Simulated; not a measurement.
**CHBN (quartet): correlated methods under varied settings**

What do other methods and options give for CHBN (quartet) at this geometry, and how long do they take?

Computed with an electronic-structure code, Gaussian basis. Level: the settings change from run to run.

21 further runs of the same task are left out: 8 that didn't finish, 13 set aside as unsound or not needed.

**1. The system**

The geometry is a PBE0/def2-TZVP stationary point (not a proven minimum) of the parent state, kept for this charge and spin.

4 atoms, charge 0, spin multiplicity 4.

Atoms are counted from 1 here; the program's logs count them from 0.

Bond lengths: C1–B2 1.408 Å, C1–H4 1.072 Å, B2–N3 1.314 Å. Angles: B2–C1–H4 180.0°, C1–B2–N3 180.0°.

**2. NEVPT4(SD)(9,7)/6-31G**

in.yaml reads:

```yaml
crystal:
  periodic: [false, false, false]
  atoms:
    - {symbol: C, position_ang: [0.000000, 0.000000, 0.764400]}
    - {symbol: B, position_ang: [0.000000, 0.000000, -0.643400]}
    - {symbol: N, position_ang: [0.000000, 0.000000, -1.957100]}
    - {symbol: H, position_ang: [0.000000, 0.000000, 1.836100]}
basis:
  gaussian: {orbitals: 6-31G}
magnetization: {spin_polarized: false, initial_magnetization: 3}
correlation: {method: fic_nevpt4_sd, electrons: outside_noble_gas, active_space: {window: {electrons: 9, orbitals: 7}}}
```

The run is started by

```bash
$ dft run in.yaml --threads 1 --pin off --events-out ev --progress --plain --max-ram 2393MiB
```

Standard output:

```text
Functional definition: HF
  name "HF"
  cite "Fock, Z. Phys. 61, 126 (1930) doi:10.1007/BF01340294"
  parent pbe
  exchange = exact_x
  correlation = 0
417 factors; integrals over basis functions are off by at most 2.3e-4 eV
mean field evaluation 1: about -3191.8322 eV, gradient 2.2e1 eV
mean field evaluation 2: about -3191.9111 eV, gradient 2.2e1 eV
mean field evaluation 4: about -3193.6799 eV, gradient 4.9e0 eV
mean field evaluation 8: about -3193.8315 eV, gradient 1.5e-1 eV
mean field evaluation 16: about -3189.6710 eV, gradient 2.3e1 eV
mean field evaluation 32: about -3192.1978 eV, gradient 5.9e0 eV
mean field evaluation 64: about -3192.8074 eV, gradient 9.1e-1 eV
mean field evaluation 96: about -3187.0360 eV, gradient 2.8e1 eV
mean field evaluation 128: about -3192.7283 eV, gradient 4.2e-2 eV
mean field -3193.83176964 eV, -117.3711526774 hartree, gradient 9.3e-6 eV, S^2 3.750000; 12 other end points of the search recorded, 0 dependent functions left out
reference -3193.83176964 eV, -117.3711526774 hartree; 11, 8 occupied and 18, 21 virtual orbitals, 417 factors
state -3194.88383481 eV, -117.4098153593 hartree
state -3194.88383481 eV, -117.4098153593 hartree; corrected -3199.74914671 eV, -117.5886122736 hartree
state -3194.44270984 eV, -117.3936043156 hartree
state -3194.44270984 eV, -117.3936043156 hartree; corrected -3199.52219540 eV, -117.5802719669 hartree
state -3194.88383481 eV, -117.4098153593 hartree; corrected -3199.74914671 eV, -117.5886122736 hartree
Total energy: -3199.74914671 eV, -117.5886122736 hartree
```

Run time: 3.1 s. Hardware: 1 thread of Arm Neoverse V1, shared host.

From the report: 53 determinants; active occupations 2.00, 2.00, 1.91, 1.00, 1.00, 1.00, 0.09.

**3. NEVPT2(9,7)/STO-3G**

Changes to in.yaml since step 2:

```diff
@@ -8,4 +8,5 @@
 basis:
-  gaussian: {orbitals: 6-31G}
+  gaussian: {orbitals: STO-3G}
 magnetization: {spin_polarized: false, initial_magnetization: 3}
-correlation: {method: fic_nevpt4_sd, electrons: outside_noble_gas, active_space: {window: {electrons: 9, orbitals: 7}}}
+hamiltonian: {pseudopotentials: {relativity: scalar}}
+correlation: {method: sc_nevpt2, electrons: outside_noble_gas, active_space: {window: {electrons: 9, orbitals: 7}}}
```

The command is unchanged.

Standard output (excerpt; [...] marks lines left out):

```text
Functional definition: HF
  name "HF"
  cite "Fock, Z. Phys. 61, 126 (1930) doi:10.1007/BF01340294"
  parent pbe
[...]
209 factors; integrals over basis functions are off by at most 6.7e-5 eV
[...]
mean field -3154.73874459 eV, -115.9345105051 hartree, gradient 2.1e-6 eV, S^2 3.750000; 13 other end points of the search recorded, 0 dependent functions left out
reference -3154.73874459 eV, -115.9345105051 hartree; 11, 8 occupied and 5, 8 virtual orbitals, 209 factors
state -3156.17656034 eV, -115.9873492590 hartree
state -3156.17656034 eV, -115.9873492590 hartree; corrected -3158.32151726 eV, -116.0661749722 hartree
Total energy: -3158.32151726 eV, -116.0661749722 hartree
Relativity: scalar
```

Wall time 0.9 s (1 thread of Arm Neoverse V1, shared host).

From the report: 53 determinants; active occupations 2.00, 2.00, 1.89, 1.00, 1.00, 1.00, 0.11.

**4. MRCISD+Q(5,4)/6-31G**

in.yaml reads:

```yaml
crystal:
  periodic: [false, false, false]
  atoms:
    - {symbol: C, position_ang: [0.000000, 0.000000, 0.764400]}
    - {symbol: B, position_ang: [0.000000, 0.000000, -0.643400]}
    - {symbol: N, position_ang: [0.000000, 0.000000, -1.957100]}
    - {symbol: H, position_ang: [0.000000, 0.000000, 1.836100]}
basis:
  gaussian: {orbitals: 6-31G}
magnetization: {spin_polarized: false, initial_magnetization: 3}
correlation: {method: fic_mrcisd_q, electrons: valence, active_space: {window: {electrons: 5, orbitals: 4}, states: [{multiplicity: 4, weights: [1, 1, 0.5, 0.5]}], root: 0}}
```

Launched as before.

Standard output (excerpt; [...] marks lines left out):

```text
Functional definition: HF
  name "HF"
  cite "Fock, Z. Phys. 61, 126 (1930) doi:10.1007/BF01340294"
  parent pbe
[...]
648 factors; integrals over basis functions are off by at most 9.8e-8 eV
[...]
mean field -3193.83185173 eV, -117.3711556942 hartree, gradient 2.6e-6 eV, S^2 3.750000; 12 other end points of the search recorded, 0 dependent functions left out
reference -3193.83185173 eV, -117.3711556942 hartree; 11, 8 occupied and 18, 21 virtual orbitals, 648 factors
state -3193.38701845 eV, -117.3548083726 hartree
state -3193.38701845 eV, -117.3548083726 hartree
state -3189.26369650 eV, -117.2032790856 hartree
state -3189.26369649 eV, -117.2032790855 hartree
contracted CI cycle   1: correlation 0.00000000 eV, 0.0000000000 hartree, residual 1.93e1 eV
contracted CI cycle   2: correlation -5.42403263 eV, -0.1993295225 hartree, residual 3.96e0 eV
[...]
contracted CI cycle   3: correlation -6.10886128 eV, -0.2244965112 hartree, residual 1.24e0 eV
contracted CI cycle   4: correlation -6.14329848 eV, -0.2257620549 hartree, residual 4.05e-1 eV
contracted CI cycle   5: correlation -6.14708788 eV, -0.2259013129 hartree, residual 1.62e-1 eV
contracted CI cycle   6: correlation -6.14771136 eV, -0.2259242255 hartree, residual 5.41e-2 eV
contracted CI cycle   7: correlation -6.14777344 eV, -0.2259265069 hartree, residual 1.76e-2 eV
contracted CI cycle   8: correlation -6.14777972 eV, -0.2259267377 hartree, residual 6.07e-3 eV
contracted CI cycle   9: correlation -6.14778052 eV, -0.2259267672 hartree, residual 1.99e-3 eV
contracted CI cycle  10: correlation -6.14778061 eV, -0.2259267702 hartree, residual 6.36e-4 eV
state -3189.26369650 eV, -117.2032790856 hartree; corrected -3196.45753342 eV, -117.4676477164 hartree
state -3189.26369649 eV, -117.2032790855 hartree; corrected -3196.45753342 eV, -117.4676477163 hartree
Total energy: -3199.85907530 eV, -117.5926520749 hartree
```

Run time: 1.5 s. Hardware: 1 thread of Arm Neoverse V1, shared host.

From the report: 2 determinants; active occupations (of the averaged states) 1.33, 1.33, 1.17, 1.17.

**5. CASSCF(5,4)/6-31G**

Changes to in.yaml since step 4:

```diff
@@ -10,2 +10,2 @@
 magnetization: {spin_polarized: false, initial_magnetization: 3}
-correlation: {method: fic_mrcisd_q, electrons: valence, active_space: {window: {electrons: 5, orbitals: 4}, states: [{multiplicity: 4, weights: [1, 1, 0.5, 0.5]}], root: 0}}
+correlation: {active_space: {window: {electrons: 5, orbitals: 4}, states: [{multiplicity: 4, weights: [0.5, 1, 1]}], root: 2}}
```

The command is unchanged.

Standard output (excerpt; [...] marks lines left out):

```text
Functional definition: HF
  name "HF"
  cite "Fock, Z. Phys. 61, 126 (1930) doi:10.1007/BF01340294"
  parent pbe
[...]
648 factors; integrals over basis functions are off by at most 9.8e-8 eV
[...]
mean field -3193.83185173 eV, -117.3711556942 hartree, gradient 2.6e-6 eV, S^2 3.750000; 12 other end points of the search recorded, 0 dependent functions left out
reference -3193.83185173 eV, -117.3711556942 hartree; 11, 8 occupied and 18, 21 virtual orbitals, 648 factors
state -3193.28427334 eV, -117.3510325595 hartree
state -3191.98538649 eV, -117.3032993482 hartree
state -3190.52945351 eV, -117.2497947980 hartree
[...]
an earlier search ended where averaged states of different weights were degenerate, so these states were given the mean of their weights and the orbitals were optimised with it; in the result, neighbours among these states lie up to 1.3e0 eV apart
Total energy: -3190.52945351 eV, -117.2497947980 hartree
```

It took 1.6 s on 1 thread of Arm Neoverse V1, shared host.

From the report: 4 determinants; active occupations (of the averaged states) 1.40, 1.30, 1.30, 1.00.

**6. CCSDT(Q) on UHF/STO-3G**

in.yaml reads:

```yaml
crystal:
  periodic: [false, false, false]
  atoms:
    - {symbol: C, position_ang: [0.000000, 0.000000, 0.764400]}
    - {symbol: B, position_ang: [0.000000, 0.000000, -0.643400]}
    - {symbol: N, position_ang: [0.000000, 0.000000, -1.957100]}
    - {symbol: H, position_ang: [0.000000, 0.000000, 1.836100]}
basis:
  gaussian: {orbitals: STO-3G}
magnetization: {spin_polarized: true, initial_magnetization: 3}
correlation: {method: ccsdt_q, electrons: valence}
scf: {omitted_lower_state_checks: [cluster_reference]}
```

Same command.

Standard output (excerpt; [...] marks lines left out):

```text
Functional definition: HF
  name "HF"
  cite "Fock, Z. Phys. 61, 126 (1930) doi:10.1007/BF01340294"
  parent pbe
[...]
263 factors; integrals over basis functions are off by at most 2.4e-8 eV
[...]
mean field -3154.76132877 eV, -115.9353404581 hartree, gradient 1.8e-6 eV, S^2 4.020958; 8 other end points of the search recorded, 0 dependent functions left out
3 core orbitals not correlated: weight in the atoms' cores, before any rotation towards them, 1.000 or more for the frozen orbitals, at most 0.000 for the correlated occupied ones
reference -3154.76132877 eV, -115.9353404581 hartree; 8, 5 occupied and 5, 8 virtual orbitals, 263 factors
second order -2.10506310 eV of doubles, -0.00000000 eV of singles
cycle   1  -2.60284130 eV  change   -5.0e-1 eV  update   8.5e-2
[...]
cycle  20  -3.37873212 eV  change   -4.1e-7 eV  update   4.4e-7
perturbative correction -0.00716011 eV, -0.0002631291 hartree
Total energy: -3158.14722099 eV, -116.0597697023 hartree
Checks for a lower state left out: cluster_reference
```

Run time: 3.5 s. Hardware: 1 thread of Arm Neoverse V1, shared host.

From the report: ⟨S²⟩ of the determinant 4.021 (pure quartet: 3.75); correlation -3.3859 eV; T1 0.039; largest double amplitude 0.15.

**7. BCCD on UHF/cc-pVDZ**

Changes to in.yaml since step 6:

```diff
@@ -8,5 +8,4 @@
 basis:
-  gaussian: {orbitals: STO-3G}
+  gaussian: {orbitals: cc-pVDZ}
 magnetization: {spin_polarized: true, initial_magnetization: 3}
-correlation: {method: ccsdt_q, electrons: valence}
-scf: {omitted_lower_state_checks: [cluster_reference]}
+correlation: {method: bccd, electrons: outside_noble_gas}
```

The command is unchanged.

Standard output (excerpt; [...] marks lines left out):

```text
Functional definition: HF
  name "HF"
  cite "Fock, Z. Phys. 61, 126 (1930) doi:10.1007/BF01340294"
  parent pbe
[...]
446 factors; integrals over basis functions are off by at most 1.3e-3 eV
[...]
mean field -3195.93140431 eV, -117.4483128284 hartree, gradient 3.1e-6 eV, S^2 3.938450; 10 other end points of the search recorded, 0 dependent functions left out
determinant -3195.93140431 eV, -117.4483128284 hartree, with singles and doubles -3204.14798055 eV, -117.7502664357 hartree
determinant -3194.78766095 eV, -117.4062810351 hartree, with singles and doubles -3203.32109333 eV, -117.7198788908 hartree
determinant -3192.10672318 eV, -117.3077583890 hartree, with singles and doubles -3200.23409019 eV, -117.6064336178 hartree
3 core orbitals not correlated: weight in the atoms' cores, before any rotation towards them, 1.000 or more for the frozen orbitals, at most 0.000 for the correlated occupied ones
reference -3195.93140431 eV, -117.4483128284 hartree; 8, 5 occupied and 36, 39 virtual orbitals, 446 factors
second order -7.00949830 eV of doubles, -0.00000000 eV of singles
cycle   1  -8.18587197 eV  change    3.1e-2 eV  update   1.3e-2
[...]
cycle  11  -8.18691763 eV  change    6.5e-6 eV  update   5.9e-6
Total energy: -3204.11832194 eV, -117.7491765019 hartree
```

It took 3.7 s on 1 thread of Arm Neoverse V1, shared host.

From the report: ⟨S²⟩ of the determinant 3.938 (pure quartet: 3.75); correlation -8.1869 eV; largest double amplitude 0.09.

**8. The runs in one table**

Where basis and cores are those of an earlier UCCSDT(Q)/cc-pVDZ run (-3204.4830 eV), and the state is the same kind, the miss against it is given.

| level | correlated | functions | energy (eV) | from UCCSDT(Q) (meV) | time |
| --- | --- | --- | --- | --- | --- |
| NEVPT4(SD)(9,7)/6-31G | outside noble gas | 29 | -3199.7491 |  | 3.1 s |
| NEVPT2(9,7)/STO-3G (relativity set) | outside noble gas | 16 | -3158.3215 |  | 0.9 s |
| MRCISD+Q(5,4)/6-31G (lowest root of an average) | valence | 29 | -3199.8591 |  | 1.5 s |
| CASSCF(5,4)/6-31G (excited root 2 of an average) |  | 29 | -3190.5295 |  | 1.6 s |
| CCSDT(Q) on UHF/STO-3G | valence | 16 | -3158.1472 |  | 3.5 s |
| BCCD on UHF/cc-pVDZ | outside noble gas | 47 | -3204.1183 | 364.7 | 3.7 s |

**9. Outcome**

| quantity | value |
| --- | --- |
| runs | 6 |
| quickest | NEVPT2(9,7)/STO-3G (relativity set), 0.9 s |
| slowest | BCCD on UHF/cc-pVDZ, 3.7 s |

**Reading.** Total energies in different bases, with other cores or another treatment of relativity can't be set against each other. BCCD on UHF/cc-pVDZ took 4 times as long as NEVPT2(9,7)/STO-3G (relativity set); the jobs differ in more than the method.
